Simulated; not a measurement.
Task: WSe₂ in space group P6_3/mmc (No. 194; W on 2c, Se on 4f) is relaxed with PBE+D3(BJ) in a plane-wave PAW code. What lattice parameters of the conventional cell result?

Result: a = 3.279 Å, c = 12.782 Å.

Task: Give the free coordinates with the occupied sites.

Result: In one choice of origin and axes:

```tsv
atom	site	symmetry	x	y	z
W	2c	-6m2	0.3333	0.6667	0.2500
Se	4f	3m.	0.6667	0.3333	0.1182
```

Task: Is it a metal or does it have a gap at this level?

Result: A gap of 0.87 eV, indirect.

Measured, for comparison: gap (eV) 1.20 [bulk 2H; room temperature; as given in Carlos M. O. Bastos, Rafael Besse, Juarez L. F. Da Silva et al., Physical Review Materials (2019), arXiv:1903.08112] against 0.87; a (Å) 3.282 [room temperature; 300 K; as given in arXiv:1605.07067] against 3.279; c (Å) 12.960 [room temperature; 300 K; as given in arXiv:1605.07067] against 12.782. The calculation is for a static lattice.

Symmetry was held in the PBE+D3(BJ) relaxation. No spin polarisation was allowed. Scalar-relativistic: spin–orbit coupling is off unless named, which matters more the heavier the elements.

Potentials: the earlier of the program's two PAW sets.
